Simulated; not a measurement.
# Ladder of methods for the static dielectric constant of hexagonal BN

Reference value: 6.39 (measured, temperature not stated, not corrected to a static lattice, polycrystalline average of the tensor's eigenvalues; as tabulated in Petousis et al. (2017), doi:10.1038/sdata.2016.134).

| level (code) | value | cell (Å³/atom) |
|---|---|---|
| LDA | 5.57 | 8.71 |
| PBEsol | 5.12 | 9.57 |
| r²SCAN | … | 9.32 |

Task: Fill in the missing entries.

Result: 
- r²SCAN, value: 4.96

Differences against the reference: LDA -12.8 %, PBEsol -19.9 %, r²SCAN -22 %.

Of the ranked levels LDA (-12.8 %) comes nearest. Among them r²SCAN (-22 %) misses by most.

The reference isn't brought to a static lattice, while the calculations are for one, so the differences are not the levels' errors alone. The reference is itself uncertain: early measurements on pyrolytic BN with imperfectly aligned layers gave too high an out-of-plane constant, and a mean that includes such a value makes the levels look too low by more than they are. For crystals that are not cubic the mean over three axes is given.  LDA: LDA has no dispersion term either, though it tends to give short spacings of layers, chains or molecules. PBEsol, r²SCAN: the cell comes from a level without a dispersion term, which matters for the spacing of layers, chains or molecules. Each level is taken at its own relaxed cell. Cutoffs differ between the levels. The program's density-functional and Hartree–Fock values are scalar-relativistic unless marked +SOC, with PAW data made under PBE.

Differences are worked out from the printed values.
